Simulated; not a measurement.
# C2H4FO radical: a few dozen steps of dynamics

What does C2H4FO radical do in its first 20 fs with a Nosé-Hoover thermostat, with the temperature set to 1000 K?

Computed with an electronic-structure code, Gaussian basis. Level: BLYP/6-31G* with D3(BJ) with three-body dispersion.

### 1 Structure used throughout

The geometry comes from an earlier relaxation with PBE0-D4 in a triple-zeta def2 set; it is a stationary point, not always the lowest conformer.

SMILES `[CH2]OCF`, 8 atoms, charge 0, spin multiplicity 2.

Atoms are counted from 1 here; the program's logs count them from 0.

Bond lengths: C1–O2 1.357 Å, C1–H5 1.083 Å, C1–H6 1.079 Å, O2–C3 1.379 Å, C3–F4 1.374 Å, C3–H7 1.090 Å, C3–H8 1.096 Å. Angles: O2–C1–H5 118.5°, O2–C1–H6 113.6°, H5–C1–H6 122.2°, C1–O2–C3 115.5°, O2–C3–F4 110.7°, O2–C3–H7 107.1°, O2–C3–H8 111.3°, F4–C3–H7 108.3°, F4–C3–H8 107.2°, H7–C3–H8 112.3°.

### 2 Dynamics

in.yaml

```yaml
crystal:
  periodic: [false, false, false]
  atoms:
    - {symbol: C, position_ang: [-0.176555, 1.291544, -0.135420]}
    - {symbol: O, position_ang: [-0.747053, 0.111452, 0.216684]}
    - {symbol: C, position_ang: [0.105544, -0.971110, 0.259495]}
    - {symbol: F, position_ang: [0.482602, -1.342697, -1.008003]}
    - {symbol: H, position_ang: [0.728767, 1.271022, -0.729585]}
    - {symbol: H, position_ang: [-0.874696, 2.113408, -0.179848]}
    - {symbol: H, position_ang: [-0.447384, -1.796751, 0.707919]}
    - {symbol: H, position_ang: [1.020978, -0.734069, 0.813058]}
basis:
  gaussian: {orbitals: "6-31G*"}
magnetization: {spin_polarized: true, initial_magnetization: 1}
hamiltonian: {xc: {name: BLYP}, dispersion: d3bjatm}
md: {timestep: 1 fs, n_steps: 20, ensemble: nvt_nose_hoover, temperature: 1000, initial_velocities: maxwell_boltzmann, seed: 305}
```

Launch:

```
$ dft run in.yaml --threads 4 --pin off --events-out ev --progress --plain --max-ram 10444MiB
```

Log:

```text
Functional definition: BLYP
  name "BLYP"
  cite "Becke, Phys. Rev. A 38, 3098 (1988) doi:10.1103/PhysRevA.38.3098"
  cite "Lee, Yang & Parr, Phys. Rev. B 37, 785 (1988) doi:10.1103/PhysRevB.37.785"
  parameter beta = 0.0042
  parameter a = 0.04918
  parameter b = 0.132
  parameter c = 0.2533
  parameter d = 0.349
  exchange = b88_x(beta = beta)
  correlation = lyp_c(a = a, b = b, c = c, d = d)
773 factors; their error is unknown
mean field evaluation 1: about -6895.1663 eV, gradient 3.0e1 eV
mean field evaluation 2: about -6892.2878 eV, gradient 4.1e1 eV
mean field evaluation 4: about -6898.9418 eV, gradient 2.4e0 eV
mean field evaluation 8: about -6898.9119 eV, gradient 1.7e-1 eV
mean field evaluation 16: about -6898.9120 eV, gradient 2.1e-5 eV
mean field -6898.91201834 eV, -253.5303404234 hartree, gradient 2.1e-5 eV, S^2 0.752294; 0 other end points of the search recorded, 0 dependent functions left out
the calculation of the forces begins
reference -6898.91222956 eV, -253.5303481857 hartree; 17, 16 occupied and 51, 52 virtual orbitals, 773 factors
md step     0: t =     0.00 fs  T =  1000.0 K  F+E_penalty+E_count = -6899.12647786 eV  E_kin = 0.775560 eV  conserved = -6898.35091787 eV  (28 SCF iters)
these checks for a lower state are left out or cut short: starts, cluster_reference, orbital_swaps, neighbouring_geometries, increment
773 factors; their error is unknown
mean field -6898.84846227 eV, -253.5280047811 hartree, gradient 1.7e-5 eV, S^2 0.752216; 0 other end points of the search recorded, 0 dependent functions left out
the calculation of the forces begins
reference -6898.84867543 eV, -253.5280126144 hartree; 17, 16 occupied and 51, 52 virtual orbitals, 773 factors
md step     1: t =     1.00 fs  T =   920.8 K  F+E_penalty+E_count = -6899.06273035 eV  E_kin = 0.714140 eV  conserved = -6898.34859158 eV  (30 SCF iters, 3 dispersion substeps)
these checks for a lower state are left out or cut short: starts, cluster_reference, orbital_swaps, neighbouring_geometries, increment
773 factors; their error is unknown
mean field -6898.72862682 eV, -253.5236009095 hartree, gradient 1.8e-5 eV, S^2 0.752165; 0 other end points of the search recorded, 0 dependent functions left out
the calculation of the forces begins
reference -6898.72884206 eV, -253.5236088195 hartree; 17, 16 occupied and 51, 52 virtual orbitals, 773 factors
md step     2: t =     2.00 fs  T =   770.4 K  F+E_penalty+E_count = -6898.94257310 eV  E_kin = 0.597478 eV  conserved = -6898.34510925 eV  (31 SCF iters, 3 dispersion substeps)
these checks for a lower state are left out or cut short: starts, cluster_reference, orbital_swaps, neighbouring_geometries, increment
773 factors; their error is unknown
mean field evaluation 32: about -6898.6630 eV, gradient 1.5e-2 eV
mean field -6898.60569675 eV, -253.5190833127 hartree, gradient 1.9e-5 eV, S^2 0.752139; 0 other end points of the search recorded, 0 dependent functions left out
the calculation of the forces begins
reference -6898.60591379 eV, -253.5190912887 hartree; 17, 16 occupied and 51, 52 virtual orbitals, 773 factors
md step     3: t =     3.00 fs  T =   614.1 K  F+E_penalty+E_count = -6898.81922817 eV  E_kin = 0.476282 eV  conserved = -6898.34299416 eV  (31 SCF iters, 3 dispersion substeps)
these checks for a lower state are left out or cut short: starts, cluster_reference, orbital_swaps, neighbouring_geometries, increment
773 factors; their error is unknown
mean field -6898.51444520 eV, -253.5157298800 hartree, gradient 1.9e-5 eV, S^2 0.752127; 0 other end points of the search recorded, 0 dependent functions left out
the calculation of the forces begins
reference -6898.51466352 eV, -253.5157379031 hartree; 17, 16 occupied and 51, 52 virtual orbitals, 773 factors
md step     4: t =     4.00 fs  T =   497.1 K  F+E_penalty+E_count = -6898.72753368 eV  E_kin = 0.385518 eV  conserved = -6898.34212423 eV  (31 SCF iters, 3 dispersion substeps)
these checks for a lower state are left out or cut short: starts, cluster_reference, orbital_swaps, neighbouring_geometries, increment
773 factors; their error is unknown
mean field -6898.46935769 eV, -253.5140729445 hartree, gradient 2.0e-5 eV, S^2 0.752115; 0 other end points of the search recorded, 0 dependent functions left out
the calculation of the forces begins
reference -6898.46957650 eV, -253.5140809856 hartree; 17, 16 occupied and 51, 52 virtual orbitals, 773 factors
md step     5: t =     5.00 fs  T =   438.7 K  F+E_penalty+E_count = -6898.68205883 eV  E_kin = 0.340252 eV  conserved = -6898.34200205 eV  (31 SCF iters, 3 dispersion substeps)
these checks for a lower state are left out or cut short: starts, cluster_reference, orbital_swaps, neighbouring_geometries, increment
773 factors; their error is unknown
mean field -6898.47179394 eV, -253.5141624754 hartree, gradient 2.1e-5 eV, S^2 0.752093; 0 other end points of the search recorded, 0 dependent functions left out
the calculation of the forces begins
reference -6898.47201242 eV, -253.5141705042 hartree; 17, 16 occupied and 51, 52 virtual orbitals, 773 factors
md step     6: t =     6.00 fs  T =   440.6 K  F+E_penalty+E_count = -6898.68422969 eV  E_kin = 0.341701 eV  conserved = -6898.34284422 eV  (31 SCF iters, 3 dispersion substeps)
these checks for a lower state are left out or cut short: starts, cluster_reference, orbital_swaps, neighbouring_geometries, increment
773 factors; their error is unknown
mean field evaluation 64: about -6898.5101 eV, gradient 2.3e-5 eV
mean field -6898.51007194 eV, -253.5155691659 hartree, gradient 2.3e-5 eV, S^2 0.752058; 0 other end points of the search recorded, 0 dependent functions left out
the calculation of the forces begins
reference -6898.51028945 eV, -253.5155771589 hartree; 17, 16 occupied and 51, 52 virtual orbitals, 773 factors
md step     7: t =     7.00 fs  T =   488.7 K  F+E_penalty+E_count = -6898.72237382 eV  E_kin = 0.379013 eV  conserved = -6898.34384306 eV  (30 SCF iters, 3 dispersion substeps)
these checks for a lower state are left out or cut short: starts, cluster_reference, orbital_swaps, neighbouring_geometries, increment
773 factors; their error is unknown
mean field -6898.57211617 eV, -253.5178492492 hartree, gradient 2.2e-5 eV, S^2 0.752013; 0 other end points of the search recorded, 0 dependent functions left out
the calculation of the forces begins
reference -6898.57233235 eV, -253.5178571935 hartree; 17, 16 occupied and 51, 52 virtual orbitals, 773 factors
md step     8: t =     8.00 fs  T =   569.3 K  F+E_penalty+E_count = -6898.78436969 eV  E_kin = 0.441506 eV  conserved = -6898.34357843 eV  (30 SCF iters, 3 dispersion substeps)
these checks for a lower state are left out or cut short: starts, cluster_reference, orbital_swaps, neighbouring_geometries, increment
773 factors; their error is unknown
mean field -6898.66107082 eV, -253.5211182722 hartree, gradient 2.2e-5 eV, S^2 0.751965; 0 other end points of the search recorded, 0 dependent functions left out
the calculation of the forces begins
reference -6898.66128573 eV, -253.5211261699 hartree; 17, 16 occupied and 51, 52 virtual orbitals, 773 factors
md step     9: t =     9.00 fs  T =   683.9 K  F+E_penalty+E_count = -6898.87328987 eV  E_kin = 0.530403 eV  conserved = -6898.34391902 eV  (31 SCF iters, 3 dispersion substeps)
these checks for a lower state are left out or cut short: starts, cluster_reference, orbital_swaps, neighbouring_geometries, increment
773 factors; their error is unknown
mean field -6898.76738818 eV, -253.5250253633 hartree, gradient 2.0e-5 eV, S^2 0.751920; 0 other end points of the search recorded, 0 dependent functions left out
the calculation of the forces begins
reference -6898.76760237 eV, -253.5250332344 hartree; 17, 16 occupied and 51, 52 virtual orbitals, 773 factors
md step    10: t =    10.00 fs  T =   816.9 K  F+E_penalty+E_count = -6898.97951611 eV  E_kin = 0.633593 eV  conserved = -6898.34737159 eV  (30 SCF iters, 3 dispersion substeps)
these checks for a lower state are left out or cut short: starts, cluster_reference, orbital_swaps, neighbouring_geometries, increment
773 factors; their error is unknown
mean field -6898.83958819 eV, -253.5276786644 hartree, gradient 2.1e-5 eV, S^2 0.751885; 0 other end points of the search recorded, 0 dependent functions left out
the calculation of the forces begins
reference -6898.83980227 eV, -253.5276865320 hartree; 17, 16 occupied and 51, 52 virtual orbitals, 773 factors
md step    11: t =    11.00 fs  T =   906.7 K  F+E_penalty+E_count = -6899.05151696 eV  E_kin = 0.703178 eV  conserved = -6898.35029009 eV  (30 SCF iters, 3 dispersion substeps)
these checks for a lower state are left out or cut short: starts, cluster_reference, orbital_swaps, neighbouring_geometries, increment
773 factors; their error is unknown
mean field evaluation 96: about -6898.8338 eV, gradient 1.7e-1 eV
mean field -6898.83394696 eV, -253.5274713530 hartree, gradient 2.3e-5 eV, S^2 0.751864; 0 other end points of the search recorded, 0 dependent functions left out
the calculation of the forces begins
reference -6898.83416162 eV, -253.5274792419 hartree; 17, 16 occupied and 51, 52 virtual orbitals, 773 factors
md step    12: t =    12.00 fs  T =   900.9 K  F+E_penalty+E_count = -6899.04555230 eV  E_kin = 0.698732 eV  conserved = -6898.34931385 eV  (30 SCF iters, 3 dispersion substeps)
these checks for a lower state are left out or cut short: starts, cluster_reference, orbital_swaps, neighbouring_geometries, increment
773 factors; their error is unknown
mean field -6898.76224296 eV, -253.5248362797 hartree, gradient 2.5e-5 eV, S^2 0.751861; 0 other end points of the search recorded, 0 dependent functions left out
the calculation of the forces begins
reference -6898.76245856 eV, -253.5248442030 hartree; 17, 16 occupied and 51, 52 virtual orbitals, 773 factors
md step    13: t =    13.00 fs  T =   812.3 K  F+E_penalty+E_count = -6898.97342612 eV  E_kin = 0.629984 eV  conserved = -6898.34646519 eV  (30 SCF iters, 3 dispersion substeps)
these checks for a lower state are left out or cut short: starts, cluster_reference, orbital_swaps, neighbouring_geometries, increment
773 factors; their error is unknown
mean field -6898.66669441 eV, -253.5213249352 hartree, gradient 1.2e-5 eV, S^2 0.751873; 0 other end points of the search recorded, 0 dependent functions left out
the calculation of the forces begins
reference -6898.66691048 eV, -253.5213328759 hartree; 17, 16 occupied and 51, 52 virtual orbitals, 773 factors
md step    14: t =    14.00 fs  T =   691.9 K  F+E_penalty+E_count = -6898.87740976 eV  E_kin = 0.536637 eV  conserved = -6898.34428366 eV  (31 SCF iters, 3 dispersion substeps)
these checks for a lower state are left out or cut short: starts, cluster_reference, orbital_swaps, neighbouring_geometries, increment
773 factors; their error is unknown
mean field -6898.58201642 eV, -253.5182130765 hartree, gradient 1.2e-5 eV, S^2 0.751896; 0 other end points of the search recorded, 0 dependent functions left out
the calculation of the forces begins
reference -6898.58223277 eV, -253.5182210273 hartree; 17, 16 occupied and 51, 52 virtual orbitals, 773 factors
md step    15: t =    15.00 fs  T =   584.2 K  F+E_penalty+E_count = -6898.79227961 eV  E_kin = 0.453112 eV  conserved = -6898.34312268 eV  (32 SCF iters, 3 dispersion substeps)
these checks for a lower state are left out or cut short: starts, cluster_reference, orbital_swaps, neighbouring_geometries, increment
773 factors; their error is unknown
mean field evaluation 128: about -6898.5262 eV, gradient 1.2e-5 eV
mean field -6898.52620419 eV, -253.5161620150 hartree, gradient 1.2e-5 eV, S^2 0.751926; 0 other end points of the search recorded, 0 dependent functions left out
the calculation of the forces begins
reference -6898.52642058 eV, -253.5161699672 hartree; 17, 16 occupied and 51, 52 virtual orbitals, 773 factors
md step    16: t =    16.00 fs  T =   512.4 K  F+E_penalty+E_count = -6898.73609799 eV  E_kin = 0.397394 eV  conserved = -6898.34307594 eV  (32 SCF iters, 3 dispersion substeps)
these checks for a lower state are left out or cut short: starts, cluster_reference, orbital_swaps, neighbouring_geometries, increment
773 factors; their error is unknown
mean field -6898.49883218 eV, -253.5151561123 hartree, gradient 1.2e-5 eV, S^2 0.751956; 0 other end points of the search recorded, 0 dependent functions left out
the calculation of the forces begins
reference -6898.49904813 eV, -253.5151640482 hartree; 17, 16 occupied and 51, 52 virtual orbitals, 773 factors
md step    17: t =    17.00 fs  T =   475.7 K  F+E_penalty+E_count = -6898.70849767 eV  E_kin = 0.368926 eV  conserved = -6898.34435762 eV  (32 SCF iters, 3 dispersion substeps)
these checks for a lower state are left out or cut short: starts, cluster_reference, orbital_swaps, neighbouring_geometries, increment
773 factors; their error is unknown
mean field -6898.48099904 eV, -253.5145007564 hartree, gradient 1.1e-5 eV, S^2 0.751985; 0 other end points of the search recorded, 0 dependent functions left out
the calculation of the forces begins
reference -6898.48121403 eV, -253.5145086570 hartree; 17, 16 occupied and 51, 52 virtual orbitals, 773 factors
773 factors; their error is unknown
mean field evaluation 160: about -6898.4810 eV, gradient 7.2e-5 eV
mean field -6898.48099904 eV, -253.5145007564 hartree, gradient 1.2e-5 eV, S^2 0.751985; 1 other end points of the search recorded, 0 dependent functions left out
the calculation of the forces begins
reference -6898.48121403 eV, -253.5145086570 hartree; 17, 16 occupied and 51, 52 virtual orbitals, 773 factors
md step    18: t =    18.00 fs  T =   451.6 K  F+E_penalty+E_count = -6898.69058483 eV  E_kin = 0.350231 eV  conserved = -6898.34556592 eV  (30 SCF iters, 3 dispersion substeps)
these checks for a lower state are left out or cut short: starts, cluster_reference, orbital_swaps, neighbouring_geometries, increment
773 factors; their error is unknown
mean field -6898.45805325 eV, -253.5136575143 hartree, gradient 1.0e-5 eV, S^2 0.752008; 0 other end points of the search recorded, 0 dependent functions left out
the calculation of the forces begins
reference -6898.45826696 eV, -253.5136653680 hartree; 17, 16 occupied and 51, 52 virtual orbitals, 773 factors
md step    19: t =    19.00 fs  T =   424.3 K  F+E_penalty+E_count = -6898.66764956 eV  E_kin = 0.329105 eV  conserved = -6898.34419771 eV  (32 SCF iters, 3 dispersion substeps)
these checks for a lower state are left out or cut short: starts, cluster_reference, orbital_swaps, neighbouring_geometries, increment
773 factors; their error is unknown
mean field -6898.45199021 eV, -253.5134347017 hartree, gradient 2.5e-5 eV, S^2 0.752027; 0 other end points of the search recorded, 0 dependent functions left out
the calculation of the forces begins
reference -6898.45220268 eV, -253.5134425097 hartree; 17, 16 occupied and 51, 52 virtual orbitals, 773 factors
773 factors; their error is unknown
mean field evaluation 192: about -6898.4520 eV, gradient 1.1e-3 eV
mean field -6898.45199021 eV, -253.5134347017 hartree, gradient 2.5e-5 eV, S^2 0.752027; 1 other end points of the search recorded, 0 dependent functions left out
the calculation of the forces begins
reference -6898.45220268 eV, -253.5134425097 hartree; 17, 16 occupied and 51, 52 virtual orbitals, 773 factors
md step    20: t =    20.00 fs  T =   420.4 K  F+E_penalty+E_count = -6898.66158964 eV  E_kin = 0.326020 eV  conserved = -6898.34168747 eV  (28 SCF iters, 3 dispersion substeps)
Total energy: -6898.66180211 eV, -253.5211451467 hartree
Atom 0 at    -0.203654     1.408493     0.028345 Å, force    -0.762110     0.526785    -0.529380 eV/Å
Atom 1 at    -0.789838     0.149019     0.100701 Å, force     1.727671    -0.767905     0.241163 eV/Å
Atom 2 at     0.198501    -0.958906     0.281416 Å, force    -1.849817     1.879007    -2.977110 eV/Å
Atom 3 at     0.470908    -1.498169    -1.046340 Å, force    -0.703017    -0.024198     2.125668 eV/Å
Atom 4 at     0.749918     1.575811    -0.516690 Å, force    -0.228416    -0.458476     0.229052 eV/Å
Atom 5 at    -1.007093     2.147804    -0.161423 Å, force     0.408953    -0.128656     0.196239 eV/Å
Atom 6 at    -0.317401    -1.508010     1.042613 Å, force    -0.214943    -1.697114    -0.045657 eV/Å
Atom 7 at     1.116997    -0.566920     0.597923 Å, force     1.621679     0.670557     0.760026 eV/Å
Dipole moment:     0.166819     0.019953     0.243813 e Å
```

Wall time 15 s (4 threads of Arm Neoverse V2, shared host).

### 3 The trajectory

Step by step, with energies from the first frame:

| time (fs) | T (K) | potential (meV) | conserved (meV) | O2–C3 (Å) |
| --- | --- | --- | --- | --- |
| 0.0 | 1000 | 0.0 | 0.00 | 1.379 |
| 1.0 | 921 | 63.7 | 2.33 | 1.368 |
| 2.0 | 770 | 183.9 | 5.81 | 1.358 |
| 3.0 | 614 | 307.2 | 7.92 | 1.352 |
| 4.0 | 497 | 398.9 | 8.79 | 1.349 |
| 5.0 | 439 | 444.4 | 8.92 | 1.350 |
| 6.0 | 441 | 442.2 | 8.07 | 1.355 |
| 7.0 | 489 | 404.1 | 7.08 | 1.363 |
| 8.0 | 569 | 342.1 | 7.34 | 1.374 |
| 9.0 | 684 | 253.2 | 7.00 | 1.387 |
| 10.0 | 817 | 147.0 | 3.55 | 1.401 |
| 11.0 | 907 | 75.0 | 0.63 | 1.416 |
| 12.0 | 901 | 80.9 | 1.60 | 1.430 |
| 13.0 | 812 | 153.1 | 4.45 | 1.444 |
| 14.0 | 692 | 249.1 | 6.63 | 1.456 |
| 15.0 | 584 | 334.2 | 7.80 | 1.468 |
| 16.0 | 512 | 390.4 | 7.84 | 1.478 |
| 17.0 | 476 | 418.0 | 6.56 | 1.487 |
| 18.0 | 452 | 435.9 | 5.35 | 1.492 |
| 19.0 | 424 | 458.8 | 6.72 | 1.496 |
| 20.0 | 420 | 464.9 | 9.23 | 1.496 |

Positions (Å) and forces (eV/Å) at 20.0 fs:

```xyz
8

C    -0.204    1.408    0.028   -0.762    0.527   -0.529
O    -0.790    0.149    0.101    1.728   -0.768    0.241
C     0.199   -0.959    0.281   -1.850    1.879   -2.977
F     0.471   -1.498   -1.046   -0.703   -0.024    2.126
H     0.750    1.576   -0.517   -0.228   -0.458    0.229
H    -1.007    2.148   -0.161    0.409   -0.129    0.196
H    -0.317   -1.508    1.043   -0.215   -1.697   -0.046
H     1.117   -0.567    0.598    1.622    0.671    0.760
```

### 4 What came out

```
                              quantity                          value
                                length             20 steps of 1.0 fs
     temperature, first and last frame                    1000, 420 K
              temperature, second half  mean 636 K, from 420 to 907 K
                swing of the potential                        465 meV
largest change of the conserved energy                       9.23 meV
                        range of O2–C3               1.349 to 1.496 Å
```

What this shows: The temperature starts at 1000 K and ranges from 420 to 1000 K; in so small a system it swings widely. The conserved energy moves by 9.23 meV, 2.0 % of the potential's swing, so the step is short enough for this stretch. O2–C3 swings most, by 0.15 Å; no bond breaks. A run of 20 fs gives no averages.
